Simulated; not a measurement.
**TiO2: single points with varied inputs**

Aim: run TiO2 under a spread of inputs, and see what each costs and gives.

Method: the settings change from run to run; program: unnamed code, Gaussian basis.

### Step 1. The molecule

The geometry comes from an earlier relaxation with PBE-D4 in a triple-zeta def2 set; it is a stationary point.

3 atoms, charge 0, spin multiplicity 1.

Atoms are counted from 1 here; the program's logs count them from 0.

Bond lengths: Ti1–O2 1.650 Å, Ti1–O3 1.650 Å. Angles: O2–Ti1–O3 110.5°.

### Step 2. B3LYP/pcseg-2

This run has charge +1, multiplicity 2, D4 dispersion, relativity set to none.

in.yaml reads:

```yaml
crystal:
  periodic: [false, false, false]
  atoms:
    - {symbol: Ti, position_ang: [0.004784, -0.005990, -0.627137]}
    - {symbol: O, position_ang: [1.353362, -0.019732, 0.324117]}
    - {symbol: O, position_ang: [-1.358135, 0.025712, 0.303020]}
basis:
  gaussian: {orbitals: pcseg-2}
total_charge: 1
magnetization: {spin_polarized: true, initial_magnetization: 1}
hamiltonian: {xc: {name: B3LYP}, dispersion: d4, pseudopotentials: {relativity: none}}
```

The run is started by

```bash
$ dft run in.yaml --threads 4 --pin off --events-out ev --progress --plain --max-ram 3916MiB
```

Output:

```text
Functional definition: B3LYP
  name "B3LYP"
  cite "Stephens, Devlin, Chabalowski & Frisch, J. Phys. Chem. 98, 11623 (1994) doi:10.1021/j100096a001"
  cite "Becke, Phys. Rev. A 38, 3098 (1988) doi:10.1103/PhysRevA.38.3098"
  cite "Lee, Yang & Parr, Phys. Rev. B 37, 785 (1988) doi:10.1103/PhysRevB.37.785"
  cite "Vosko, Wilk & Nusair, Can. J. Phys. 58, 1200 (1980) doi:10.1139/p80-159"
  parameter a0 = 0.2
  parameter ax = 0.72
  parameter ac = 0.81
  exchange = (1 - a0 - ax)*slater_x + ax*b88_x + a0*exact_x
  correlation = (1 - ac)*vwn_rpa_c + ac*lyp_c
802 factors; their error is unknown
mean field evaluation 1: about -27173.9842 eV, gradient 9.0e1 eV
mean field evaluation 2: about -26592.0749 eV, gradient 3.6e2 eV
mean field evaluation 4: about -27200.7158 eV, gradient 2.7e1 eV
mean field evaluation 8: about -27202.9359 eV, gradient 1.3e-1 eV
mean field evaluation 16: about -27203.0225 eV, gradient 2.6e-3 eV
mean field -27203.02248084 eV, -999.6926372999 hartree, gradient 7.6e-6 eV, S^2 0.812115; 2 other end points of the search recorded, 0 dependent functions left out
reference -27203.02267345 eV, -999.6926443783 hartree; 19, 18 occupied and 97, 98 virtual orbitals, 802 factors
Total energy: -27203.09045110 eV, -999.6951351608 hartree
```

Run time: 2.2 s. Hardware: 4 threads of Arm Neoverse V2, shared host.

⟨S²⟩ 0.812.

### Step 3. B2PLYP/def2-mTZVP

in.yaml reads:

```yaml
crystal:
  periodic: [false, false, false]
  atoms:
    - {symbol: Ti, position_ang: [0.004784, -0.005990, -0.627137]}
    - {symbol: O, position_ang: [1.353362, -0.019732, 0.324117]}
    - {symbol: O, position_ang: [-1.358135, 0.025712, 0.303020]}
basis:
  gaussian: {orbitals: def2-mTZVP}
hamiltonian: {xc: {name: B2PLYP}}
scf: {omitted_lower_state_checks: [starts]}
output: {forces: true}
```

The command is unchanged.

Output:

```text
Functional definition: B2PLYP
  name "B2PLYP"
  cite "Grimme, J. Chem. Phys. 124, 034108 (2006) doi:10.1063/1.2148954"
  cite "Becke, Phys. Rev. A 38, 3098 (1988) doi:10.1103/PhysRevA.38.3098"
  cite "Lee, Yang & Parr, Phys. Rev. B 37, 785 (1988) doi:10.1103/PhysRevB.37.785"
  parameter a = 0.53
  parameter c = 0.27
  exchange = (1 - a)*b88_x + a*exact_x
  correlation = (1 - c)*lyp_c + c*(mp2_os + mp2_ss)
these checks for a lower state are left out or cut short: starts
759 factors; integrals over basis functions are off by at most 4.1e-4 eV
mean field evaluation 1: about -27174.4824 eV, gradient 1.1e2 eV
mean field evaluation 2: about -27174.5039 eV, gradient 1.0e2 eV
mean field evaluation 4: about -27187.2901 eV, gradient 7.5e1 eV
mean field evaluation 8: about -27195.8161 eV, gradient 4.4e-1 eV
mean field evaluation 16: about -27195.8267 eV, gradient 1.9e-3 eV
mean field -27195.82666941 eV, -999.4281961074 hartree, gradient 5.7e-6 eV, S^2 0.000000; 0 other end points of the search recorded, 0 dependent functions left out
7 core orbitals not correlated: weight in the atoms' cores, before any rotation towards them, 1.000 or more for the frozen orbitals, at most 0.000 for the correlated occupied ones
reference -27195.82679955 eV, -999.4282008899 hartree; 12, 12 occupied and 62, 62 virtual orbitals, 759 factors
second order -30.08251837 eV of doubles, -0.00000000 eV of singles
the calculation of the forces begins
Total energy: -27203.94907951 eV, -999.7266891729 hartree
Atom 0 at     0.004784    -0.005990    -0.627137 Å, force     0.011174    -0.013997    -1.466295 eV/Å
Atom 1 at     1.353362    -0.019732     0.324117 Å, force     0.849791    -0.007337     0.739803 eV/Å
Atom 2 at    -1.358135     0.025712     0.303020 Å, force    -0.860965     0.021335     0.726492 eV/Å
Dipole moment:     0.010256    -0.012847    -1.345795 e Å
Checks for a lower state left out: starts
```

Wall time 2 s (4 threads of Arm Neoverse V2, shared host).

Largest force 1.466 eV/Å, dipole 6.46 D.

### Step 4. BHLYP/STO-3G

Options: a grid of angular degree 11, D3(BJ) dispersion.

Edit in.yaml of step 3 so:

```diff
@@ -7,5 +7,4 @@
 basis:
-  gaussian: {orbitals: def2-mTZVP}
-hamiltonian: {xc: {name: B2PLYP}}
-scf: {omitted_lower_state_checks: [starts]}
+  gaussian: {orbitals: STO-3G, final_grid: {core_spheres: 5, valence_spheres: 4, degree: 11}}
+hamiltonian: {xc: {name: BHLYP}, dispersion: d3bj}
 output: {forces: true}
```

The command is unchanged.

Output:

```text
Functional definition: BHLYP
  name "BHLYP"
  cite "Becke, J. Chem. Phys. 98, 1372 (1993) doi:10.1063/1.464304"
  cite "Becke, Phys. Rev. A 38, 3098 (1988) doi:10.1103/PhysRevA.38.3098"
  cite "Lee, Yang & Parr, Phys. Rev. B 37, 785 (1988) doi:10.1103/PhysRevB.37.785"
  parameter a = 0.5
  exchange = (1 - a)*b88_x + a*exact_x
  correlation = lyp_c
387 factors; integrals over basis functions are off by at most 1.4e-4 eV
mean field evaluation 1: about -26898.8416 eV, gradient 6.1e1 eV
mean field evaluation 2: about -26654.5690 eV, gradient 3.1e2 eV
mean field evaluation 4: about -26912.0984 eV, gradient 4.3e0 eV
mean field evaluation 8: about -26912.1215 eV, gradient 9.0e-2 eV
mean field evaluation 16: about -26912.1216 eV, gradient 8.7e-5 eV
mean field -26912.12157155 eV, -989.0022260631 hartree, gradient 8.7e-5 eV, S^2 0.000000; 0 other end points of the search recorded, 0 dependent functions left out
the calculation of the forces begins
reference -26912.12167371 eV, -989.0022298175 hartree; 19, 19 occupied and 9, 9 virtual orbitals, 387 factors
Total energy: -26912.18556760 eV, -989.0045778748 hartree
Atom 0 at     0.004784    -0.005990    -0.627137 Å, force    -0.007601     0.009521     0.997368 eV/Å
Atom 1 at     1.353362    -0.019732     0.324117 Å, force    -0.235266    -0.000754    -0.500544 eV/Å
Atom 2 at    -1.358135     0.025712     0.303020 Å, force     0.242867    -0.008767    -0.496824 eV/Å
Dipole moment:     0.009035    -0.011317    -1.185523 e Å
```

Wall time 0.25 s (4 threads of Arm Neoverse V2, shared host).

Largest force 0.997 eV/Å, dipole 5.69 D.

### Step 5. r2SCAN50/6-31G*

Options: charge +1, multiplicity 2.

in.yaml reads:

```yaml
crystal:
  periodic: [false, false, false]
  atoms:
    - {symbol: Ti, position_ang: [0.004784, -0.005990, -0.627137]}
    - {symbol: O, position_ang: [1.353362, -0.019732, 0.324117]}
    - {symbol: O, position_ang: [-1.358135, 0.025712, 0.303020]}
basis:
  gaussian: {orbitals: "6-31G*"}
total_charge: 1
magnetization: {spin_polarized: true, initial_magnetization: 1}
hamiltonian: {xc: {name: r2SCAN50}}
scf: {omitted_lower_state_checks: [starts]}
```

The command is unchanged.

Output:

```text
Functional definition: r2SCAN50
  name "r2SCAN50"
  cite "Bursch, Neugebauer, Ehlert & Grimme, J. Chem. Phys. 156, 134105 (2022) doi:10.1063/5.0086040"
  cite "Furness, Kaplan, Ning, Perdew & Sun, J. Phys. Chem. Lett. 11, 8208 (2020) doi:10.1021/acs.jpclett.0c02405"
  cite "Furness, Kaplan, Ning, Perdew & Sun, J. Phys. Chem. Lett. 11, 9248 (2020) doi:10.1021/acs.jpclett.0c03077"
  parent r2scan
  parameter a = 0.5
  parameter k0 = 0.174
  parameter k1 = 0.065
  parameter a1 = 4.9479
  exchange = (1 - a)*r2scan_x(k0 = k0, k1 = k1, a1 = a1) + a*exact_x
  correlation = r2scan_c
these checks for a lower state are left out or cut short: starts
626 factors; integrals over basis functions are off by at most 5.4e-4 eV
mean field evaluation 1: about -27167.8138 eV, gradient 7.5e1 eV
mean field evaluation 2: about -26710.6466 eV, gradient 3.4e2 eV
mean field evaluation 4: about -27190.7465 eV, gradient 2.0e1 eV
mean field evaluation 8: about -27192.3113 eV, gradient 9.6e-1 eV
mean field evaluation 16: about -27192.3446 eV, gradient 7.4e-2 eV
mean field evaluation 32: about -27192.3449 eV, gradient 5.7e-5 eV
mean field -27192.34490962 eV, -999.3002437952 hartree, gradient 1.1e-5 eV, S^2 1.003406; 0 other end points of the search recorded, 0 dependent functions left out
reference -27192.34493143 eV, -999.3002445967 hartree; 19, 18 occupied and 47, 48 virtual orbitals, 626 factors
Total energy: -27192.34493143 eV, -999.3002445967 hartree
Checks for a lower state left out: starts
```

Run time: 3.7 s. Hardware: 4 threads of Arm Neoverse V2, shared host.

⟨S²⟩ 1.003. The spin excess of 0.25 shows a contaminated determinant.

### Step 6. All runs side by side

```
            level  charge  multiplicity  geometry  functions  energy (eV)    time
    B3LYP/pcseg-2       1             2   relaxed        116   -27203.090   2.2 s
B2PLYP/def2-mTZVP       0             1   relaxed         81   -27203.949     2 s
     BHLYP/STO-3G       0             1   relaxed         28   -26912.186  0.25 s
  r2SCAN50/6-31G*       1             2   relaxed         66   -27192.345   3.7 s
```

### Step 7. What came out

| quantity | value |
| --- | --- |
| runs | 4 |
| quickest | BHLYP/STO-3G, 0.25 s |
| slowest | r2SCAN50/6-31G*, 3.7 s |
| spread of total energies, same state and geometry | 291.8 eV |
| dipole, same state and geometry | 5.69 to 6.46 D |

**Reading.** Run time spans a factor of 15, from BHLYP/STO-3G to r2SCAN50/6-31G*. The jobs differ in tasks and options as well as level. Total energies at one charge and spin differ by 292 eV between levels, so only differences within one level mean anything. At the PBE-D4/def2-TZVP geometry and in the same state, runs without warnings or point charges leave forces up to 1.47 eV/Å (B2PLYP/def2-mTZVP).
